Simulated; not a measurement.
**Data sheet: Ta (DFT)**

Ta:
```cif
data_Ta
_chemical_formula_sum 'Ta1'
_space_group_name_H-M_alt 'P 1'
_space_group_IT_number 1
_cell_length_a 2.81694
_cell_length_b 2.81694
_cell_length_c 2.81694
_cell_angle_alpha 109.471
_cell_angle_beta 109.471
_cell_angle_gamma 109.471
loop_
_space_group_symop_operation_xyz
  'x, y, z'
loop_
_atom_site_label
_atom_site_type_symbol
_atom_site_fract_x
_atom_site_fract_y
_atom_site_fract_z
_atom_site_occupancy
Ta1 Ta 0.00000 0.00000 0.00000 1
```

Space group Im-3m (No. 229), bcc (W type); conventional cell a = 3.2527 Å, b = 3.2527 Å, c = 3.2527 Å, α = 90.00°, β = 90.00°, γ = 90.00°.

Method: the unnamed program at the LDA level (PAW). The cell and atoms are relaxed at this level. Other levels are named where they apply.

**Cell and energy**

```
Item                  Result
---------------  -----------
Volume per atom     17.21 Å³
Density          17.46 g/cm³
```

**Electronic structure**

```
Property                                                                    Value
------------------------------------  -------------------------------------------
Electronic character                                            metallic (no gap)
Density of states at the Fermi level  1.3 states/eV per atom (mean over ±0.08 eV)
```

**Mechanics**

```
Item                                                                          Result
--------------------------------------------  --------------------------------------
Bulk modulus (Birch–Murnaghan fit)                                           219 GPa
Pressure derivative B′                                                           3.8
Elastic constants (relaxed ions, GPa)               C11 = 303, C12 = 176, C44 = 70.5
Mechanical stability                          stable (all eigenvalues of C positive)
Hill bulk and shear moduli                                          218 and 67.6 GPa
Young's modulus                                                              184 GPa
Poisson's ratio                                                                 0.36
Debye temperature from the elastic constants                                   255 K
```

Measured values beside these (the calculation is for a static lattice, so differences also hold thermal and zero-point effects unless the basis says static lattice):

| quantity | measured | LDA | basis and source |
|---|---|---|---|
| a (Å) | 3.299 | 3.253 | static lattice; 0 K; static lattice: zero-point anharmonic expansion removed; as given in Daniel Mejia-Rodriguez, S. B. Trickey, Physical review. B. (2018), arXiv:1807.09216 |
| B₀ (GPa) | 198 | 219 | static lattice; 0 K; corrected for temperature and zero-point phonon effects; as given in H. Levämäki, M. P. J. Punkkinen, K. Kokko et al., Physical Review B (2014), arXiv:1402.3671 |
| C11 (GPa) | 266 | 303 | 0 K or low temperature; 0 K; extrapolated to 0 K; zero-point effects included; as given in Rui Wang, Xiaoxiao Ma, Linfeng Zhang et al., Physical Review Materials (2022), arXiv:2209.12322 |
| C12 (GPa) | 158 | 176 | 0 K or low temperature; 0 K; extrapolated to 0 K; zero-point effects included; as given in Rui Wang, Xiaoxiao Ma, Linfeng Zhang et al., Physical Review Materials (2022), arXiv:2209.12322 |
| C44 (GPa) | 87.4 | 70.5 | 0 K or low temperature; 0 K; extrapolated to 0 K; zero-point effects included; as given in Rui Wang, Xiaoxiao Ma, Linfeng Zhang et al., Physical Review Materials (2022), arXiv:2209.12322 |

Symmetry was held in the LDA relaxation. No spin polarisation was allowed. As this level gives no gap, shear constants depend on the k-mesh and smearing (Fermi–Dirac, 0.1 eV here). Scalar-relativistic: spin–orbit coupling is off unless named, which matters more the heavier the elements.

Potentials: the earlier of the program's two PAW sets. The files were generated under PBE; for other functionals the program regenerates the frozen cores, and for LDA and PBEsol the local potential too.
